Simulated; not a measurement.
# BSiPH+ (triplet): correlated methods under varied settings

Aim: run BSiPH+ (triplet) at one geometry under a spread of methods and options, and see what each costs and gives.

The runs use an electronic-structure code, Gaussian basis; the settings change from run to run.

23 further runs of the same task are left out: 8 that didn't finish, 15 set aside as unsound or not needed. Runs told in other sessions of the task aren't counted.

### Step 1. The system

The geometry is a PBE0/def2-TZVP stationary point (not a proven minimum) of the parent state, kept for this charge and spin.

4 atoms, charge 1, spin multiplicity 3.

Atoms are counted from 1 here; the program's logs count them from 0.

Bond lengths: B1–Si2 1.805 Å, B1–H4 1.177 Å, Si2–P3 2.101 Å. Angles: Si2–B1–H4 180.0°, B1–Si2–P3 180.0°.

### Step 2. HF (UHF)/cc-pVDZ

File in.yaml:

```yaml
crystal:
  periodic: [false, false, false]
  atoms:
    - {symbol: B, position_ang: [0.000000, 0.000000, 1.133575]}
    - {symbol: Si, position_ang: [0.000000, 0.000000, -0.671725]}
    - {symbol: P, position_ang: [0.000000, 0.000000, -2.772825]}
    - {symbol: H, position_ang: [0.000000, 0.000000, 2.310975]}
basis:
  gaussian: {orbitals: cc-pVDZ}
total_charge: 1
magnetization: {spin_polarized: true, initial_magnetization: 2}
hamiltonian: {xc: hf}
scf: {lower_state_search: full}
output: {orbitals: {seedname: orbitals}}
```

Started as:

```sh
$ dft run in.yaml --threads 1 --pin off --events-out ev --progress --plain --max-ram 2393MiB
```

Standard output, cut to the lines that bear on the results:

```text
Functional definition: HF
  name "HF"
  cite "Fock, Z. Phys. 61, 126 (1930) doi:10.1007/BF01340294"
  parent pbe
[...]
554 factors; integrals over basis functions are off by at most 1.2e-3 eV
[...]
mean field -17810.78070039 eV, -654.5341181586 hartree, gradient 1.5e-5 eV, S^2 2.724743; 20 other end points of the search recorded, 0 dependent functions left out
reference -17810.78070039 eV, -654.5341181586 hartree; 18, 16 occupied and 37, 39 virtual orbitals, 554 factors
Total energy: -17810.78070039 eV, -654.5341181586 hartree
```

Wall time 3.3 s (1 thread of Intel Xeon 6975P-C, shared host).

From the report: ⟨S²⟩ of the determinant 2.725 (pure triplet: 2.00). The determinant of HF (⟨S²⟩ 2.72) is far from a pure spin state, so its energy mixes those of several spin states; that is harmless only where they are near-degenerate.

### Step 3. CASCI(6,4)/6-31G

File in.yaml:

```yaml
crystal:
  periodic: [false, false, false]
  atoms:
    - {symbol: B, position_ang: [0.000000, 0.000000, 1.133575]}
    - {symbol: Si, position_ang: [0.000000, 0.000000, -0.671725]}
    - {symbol: P, position_ang: [0.000000, 0.000000, -2.772825]}
    - {symbol: H, position_ang: [0.000000, 0.000000, 2.310975]}
basis:
  gaussian: {orbitals: 6-31G}
total_charge: 1
magnetization: {spin_polarized: false, initial_magnetization: 2}
correlation: {active_space: {window: {electrons: 6, orbitals: 4}, fixed_orbitals: true, states: [{multiplicity: 3, weights: [1, 1, 1, 1]}], root: 2}}
```

The command is unchanged.

Standard output, cut to the lines that bear on the results:

```text
Functional definition: HF
  name "HF"
  cite "Fock, Z. Phys. 61, 126 (1930) doi:10.1007/BF01340294"
  parent pbe
[...]
738 factors; integrals over basis functions are off by at most 7.8e-8 eV
[...]
mean field -17807.43339209 eV, -654.4111068475 hartree, gradient 1.7e-6 eV, S^2 2.000000; 9 other end points of the search recorded, 0 dependent functions left out
reference -17807.43339209 eV, -654.4111068475 hartree; 18, 16 occupied and 19, 21 virtual orbitals, 738 factors
state -17807.43339209 eV, -654.4111068475 hartree
state -17806.56805666 eV, -654.3793063568 hartree
state -17804.19860973 eV, -654.2922307881 hartree
state -17803.56761676 eV, -654.2690422244 hartree
Total energy: -17804.19860973 eV, -654.2922307881 hartree
```

Wall time 1.5 s (1 thread of Intel Xeon 6975P-C, shared host).

From the report: 6 determinants; active occupations (of the averaged states) 1.75, 1.50, 1.50, 1.25.

### Step 4. CCSD(T) on ROHF/cc-pVDZ

File in.yaml:

```yaml
crystal:
  periodic: [false, false, false]
  atoms:
    - {symbol: B, position_ang: [0.000000, 0.000000, 1.133575]}
    - {symbol: Si, position_ang: [0.000000, 0.000000, -0.671725]}
    - {symbol: P, position_ang: [0.000000, 0.000000, -2.772825]}
    - {symbol: H, position_ang: [0.000000, 0.000000, 2.310975]}
basis:
  gaussian: {orbitals: cc-pVDZ, point_charges: [{charge: 0.50, position_ang: [4.167, -0.349, -0.954]}]}
total_charge: 1
magnetization: {spin_polarized: false, initial_magnetization: 2}
correlation: {method: ccsd_t, electrons: outside_noble_gas, diis_vectors: 12}
```

The command is unchanged.

Standard output, cut to the lines that bear on the results:

```text
Functional definition: HF
  name "HF"
  cite "Fock, Z. Phys. 61, 126 (1930) doi:10.1007/BF01340294"
  parent pbe
[...]
554 factors; integrals over basis functions are off by at most 1.2e-3 eV
[...]
mean field -17808.56630347 eV, -654.4527405728 hartree, gradient 2.4e-6 eV, S^2 2.000000; 25 other end points of the search recorded, 0 dependent functions left out
[...]
determinant -17808.56630347 eV, -654.4527405728 hartree, with singles and doubles -17815.92334944 eV, -654.7231070255 hartree
determinant -17808.50672409 eV, -654.4505510707 hartree, with singles and doubles -17815.88218571 eV, -654.7215942863 hartree
determinant -17808.16992080 eV, -654.4381737783 hartree, with singles and doubles -17815.51708461 eV, -654.7081770682 hartree
determinant -17808.07956581 eV, -654.4348532936 hartree, with singles and doubles -17815.56916187 eV, -654.7100908721 hartree
[...]
determinant -17807.89719802 eV, -654.4281514012 hartree, with singles and doubles -17815.41397753 eV, -654.7043879529 hartree
determinant -17808.44646249 eV, -654.4483364980 hartree, with singles and doubles -17815.90951862 eV, -654.7225987519 hartree
determinant -17808.44646249 eV, -654.4483364980 hartree, with singles and doubles -17815.91654930 eV, -654.7228571246 hartree
unrestricted determinant -17809.21722960 eV, -654.4766616669 hartree, S^2 2.7089
11 core orbitals not correlated: weight in the atoms' cores, before any rotation towards them, 1.000 or more for the frozen orbitals, at most 0.000 for the correlated occupied ones
reference -17808.56630347 eV, -654.4527405728 hartree; 7, 5 occupied and 37, 39 virtual orbitals, 554 factors
second order -6.09549244 eV of doubles, -0.09944930 eV of singles
cycle   1  -7.36443957 eV  change   -3.3e-6 eV  update   4.2e-6
perturbative correction -0.43894429 eV, -0.0161309051 hartree
Total energy: -17816.36968733 eV, -654.7395096404 hartree
```

Wall time 18 s (1 thread of Intel Xeon 6975P-C, shared host).

From the report: correlation -7.8034 eV; T1 0.036; largest double amplitude 0.17.

### Step 5. CCSD/cc-pVDZ

File in.yaml:

```yaml
crystal:
  periodic: [false, false, false]
  atoms:
    - {symbol: B, position_ang: [0.000000, 0.000000, 1.133575]}
    - {symbol: Si, position_ang: [0.000000, 0.000000, -0.671725]}
    - {symbol: P, position_ang: [0.000000, 0.000000, -2.772825]}
    - {symbol: H, position_ang: [0.000000, 0.000000, 2.310975]}
basis:
  gaussian: {orbitals: cc-pVDZ}
total_charge: 1
magnetization: {spin_polarized: true, initial_magnetization: 2}
hamiltonian: {xc: {name: B3LYP}}
correlation: {method: ccsd, electrons: outside_noble_gas}
```

Launched as before.

Standard output, cut to the lines that bear on the results:

```text
Functional definition: B3LYP
  name "B3LYP"
  cite "Stephens, Devlin, Chabalowski & Frisch, J. Phys. Chem. 98, 11623 (1994) doi:10.1021/j100096a001"
  cite "Becke, Phys. Rev. A 38, 3098 (1988) doi:10.1103/PhysRevA.38.3098"
  cite "Lee, Yang & Parr, Phys. Rev. B 37, 785 (1988) doi:10.1103/PhysRevB.37.785"
  cite "Vosko, Wilk & Nusair, Can. J. Phys. 58, 1200 (1980) doi:10.1139/p80-159"
[...]
554 factors; integrals over basis functions are off by at most 1.2e-3 eV
[...]
mean field -17847.05845422 eV, -655.8673010218 hartree, gradient 6.7e-6 eV, S^2 2.074065; 10 other end points of the search recorded, 0 dependent functions left out
11 core orbitals not correlated: weight in the atoms' cores, before any rotation towards them, 1.000 or more for the frozen orbitals, at most 0.000 for the correlated occupied ones
reference -17809.78215268 eV, -654.4974222070 hartree; 7, 5 occupied and 37, 39 virtual orbitals, 554 factors
second order -6.56512605 eV of doubles, -0.32658083 eV of singles
cycle   1  -7.09697256 eV  change   -2.1e-1 eV  update   1.3e-1
[...]
cycle  18  -7.55095091 eV  change    8.6e-7 eV  update   4.8e-6
WARN: the results are in doubt because among natural orbitals full CI differs from the method by -0.118 eV
Total energy: -17817.33310358 eV, -654.7749145346 hartree
In doubt: among natural orbitals full CI differs from the method by -0.118 eV
```

Wall time 10 s (1 thread of Intel Xeon 6975P-C, shared host).

From the report: ⟨S²⟩ of the determinant 2.074 (pure triplet: 2.00); correlation -7.5510 eV; T1 0.014; largest double amplitude 0.17. The orbitals are Kohn-Sham ones, so correlation energy and T1 don't compare with those on Hartree-Fock orbitals. The program marks this result as in doubt; its last lines say why.

### Step 6. CCSD(T) on ROHF/cc-pVDZ

Changes to in.yaml since step 5:

```diff
@@ -10,4 +10,4 @@
 total_charge: 1
-magnetization: {spin_polarized: true, initial_magnetization: 2}
-hamiltonian: {xc: {name: B3LYP}}
-correlation: {method: ccsd, electrons: outside_noble_gas}
+magnetization: {spin_polarized: false, initial_magnetization: 2}
+correlation: {method: ccsd_t, electrons: outside_noble_gas}
+accuracy: high
```

Launched as before.

Standard output, cut to the lines that bear on the results:

```text
Functional definition: HF
  name "HF"
  cite "Fock, Z. Phys. 61, 126 (1930) doi:10.1007/BF01340294"
  parent pbe
[...]
1076 factors; integrals over basis functions are off by at most 3.3e-9 eV
[...]
mean field -17810.10056376 eV, -654.5091235985 hartree, gradient 1.2e-8 eV, S^2 2.000000; 15 other end points of the search recorded, 0 dependent functions left out
[...]
determinant -17810.10056376 eV, -654.5091235985 hartree, with singles and doubles -17817.46718082 eV, -654.7798417822 hartree
determinant -17809.68611634 eV, -654.4938929367 hartree, with singles and doubles -17817.03256236 eV, -654.7638698485 hartree
determinant -17809.67558779 eV, -654.4935060197 hartree, with singles and doubles -17817.00367955 eV, -654.7628084246 hartree
determinant -17809.55757860 eV, -654.4891692619 hartree, with singles and doubles -17817.05912986 eV, -654.7648461861 hartree
[...]
determinant -17809.55757860 eV, -654.4891692619 hartree, with singles and doubles -17817.06199464 eV, -654.7649514647 hartree
determinant -17809.99752693 eV, -654.5053370647 hartree, with singles and doubles -17817.45774172 eV, -654.7794949016 hartree
determinant -17809.99752693 eV, -654.5053370647 hartree, with singles and doubles -17817.46487457 eV, -654.7797570291 hartree
unrestricted determinant -17810.78073595 eV, -654.5341194654 hartree, S^2 2.7247
11 core orbitals not correlated: weight in the atoms' cores, before any rotation towards them, 1.000 or more for the frozen orbitals, at most 0.000 for the correlated occupied ones
reference -17810.10056376 eV, -654.5091235985 hartree; 7, 5 occupied and 37, 39 virtual orbitals, 1076 factors
second order -6.10525866 eV of doubles, -0.09936719 eV of singles
cycle   1  -7.37456904 eV  change   -2.3e-6 eV  update   5.2e-6
[...]
cycle  23  -7.37457108 eV  change  -3.1e-10 eV  update   1.5e-9
perturbative correction -0.44449007 eV, -0.0163347090 hartree
Total energy: -17817.91962491 eV, -654.7964687959 hartree
```

It took 27 s on 1 thread of Intel Xeon 6975P-C, shared host.

From the report: correlation -7.8191 eV; T1 0.038; largest double amplitude 0.18.

### Step 7. The runs in one table

 † marks a result that the program doubts.

```
                                          level         correlated  functions  energy (eV)   time
                               HF (UHF)/cc-pVDZ                            55  -17810.7807  3.3 s
CASCI(6,4)/6-31G (excited root 2 of an average)                            37  -17804.1986  1.5 s
CCSD(T) on ROHF/cc-pVDZ (beside a point charge)  outside noble gas         55  -17816.3697   18 s
             CCSD/cc-pVDZ (on B3LYP orbitals) †  outside noble gas         55  -17817.3331   10 s
                        CCSD(T) on ROHF/cc-pVDZ  outside noble gas         55  -17817.9196   27 s
```

### Step 8. What came out

| quantity | value |
| --- | --- |
| runs | 5 |
| quickest | CASCI(6,4)/6-31G (excited root 2 of an average), 1.5 s |
| slowest | CCSD(T) on ROHF/cc-pVDZ, 27 s |

**Reading.** Total energies in different bases, with other cores or another treatment of relativity can't be set against each other. CCSD(T) on ROHF/cc-pVDZ took 18 times as long as CASCI(6,4)/6-31G (excited root 2 of an average); the jobs differ in more than the method.
